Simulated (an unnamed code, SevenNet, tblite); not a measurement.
How well does each level of theory give the bulk modulus of zinc-blende AlSb?

Reference value: 58.2 GPa (measured, temperature not stated, no zero-point or thermal correction; as tabulated in Toher et al. (2017), arXiv:1611.05714).

| level (code) | value (GPa) | cell (Å³/atom) |
|---|---|---|
| GFN1-xTB (tblite) | … | 26.01 |
| SevenNet-0 (SevenNet) | 49.9 | 30.23 |
| LDA (unnamed code) | 56.4 | 28.47 |
| BLYP (unnamed code) | 42.2 | 31.50 |
| PBE (unnamed code) | … | 30.15 |
| PBEsol+SOC (unnamed code) | … | 29.18 |
| PBEsol-D3(BJ) (unnamed code) | 57.9 | 28.30 |
| rVV10 (unnamed code) | … | 30.49 |
| r²SCAN (unnamed code) | 55.7 | 29.46 |
| r²SCAN+rVV10 (unnamed code) | 57.3 | 29.19 |
| HSE06 (unnamed code) | 56.3 | 29.35 |
| PBE0 (unnamed code) | 57.1 | 29.29 |

**Question.** Some entries are withheld; supply them.

**Answer.** 
- GFN1-xTB (tblite), value (GPa): 72.6
- PBE (unnamed code), value (GPa): 49.3
- PBEsol+SOC (unnamed code), value (GPa): 53.6
- rVV10 (unnamed code), value (GPa): 48.4

Differences against the reference: GFN1-xTB +25 %, SevenNet-0 -14.3 %, LDA -3.1 %, BLYP -27 %, PBE -15.3 %, PBEsol+SOC -7.9 %, PBEsol-D3(BJ) -0.5 %, rVV10 -16.8 %, r²SCAN -4.3 %, r²SCAN+rVV10 -1.5 %, HSE06 -3.3 %, PBE0 -1.9 %.

The reference's temperature isn't stated, so close values are not ranked against it. Off by more than 20 % (a bound picked here): GFN1-xTB (+25 %), BLYP (-27 %).

The reference has no zero-point or thermal correction, while the calculations are for a static lattice, so the differences are not the levels' errors alone. A static lattice is as a rule stiffer than a warm one, by over a tenth in soft solids.  GFN1-xTB: the method was fitted mainly to molecules. GFN1-xTB: the run uses a supercell at the zone centre in place of a k mesh. Each level is taken at its own relaxed cell. Cutoffs and k meshes differ between the levels. The unnamed code's density-functional and Hartree–Fock values are scalar-relativistic unless marked +SOC, with PAW data made under PBE.

Machine-learned potentials (SevenNet-0) are trained on DFT data, which may include these solids.

Differences are worked out from the printed values.
